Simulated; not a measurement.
With the unnamed program at the r²SCAN level (PAW), HfO$_{2}$ in the monoclinic phase (P2_1/c; Hf on 4e, O on 4e, O on 4e) relaxes to a = 5.115 Å, b = 5.181 Å, c = 5.296 Å, β = 99.5°. Against the elements it lies at -3.77 eV/atom, with no fitted shifts.

The Kohn–Sham gap is 4.59 eV (indirect). Gap from r²SCAN with spin–orbit coupling: 4.59 eV. The electron mass is 1.0, 1.0, 5.1 mₑ (principal values). The hole mass is 2.1, 2.1, 8.0 mₑ (principal values).

Bader charges are Hf +2.73, O -1.39 to -1.34 e.

Measured, for comparison: gap (eV) 5.70 [temperature not stated; as given in Kamal Choudhary, Qin Zhang, Andrew C.E. Reid et al., Scientific Data (2018), arXiv:1804.01032] against 4.59 (4.59 with spin–orbit coupling). The calculation is for a static lattice.

Symmetry was held in the r²SCAN relaxation. The run is not spin-polarised. The references are the lowest solids computed at this level, not always the standard phases (solids in place of the gases). Spin–orbit coupling is left out wherever it is not named.

Potentials: the later of the program's two PAW sets.
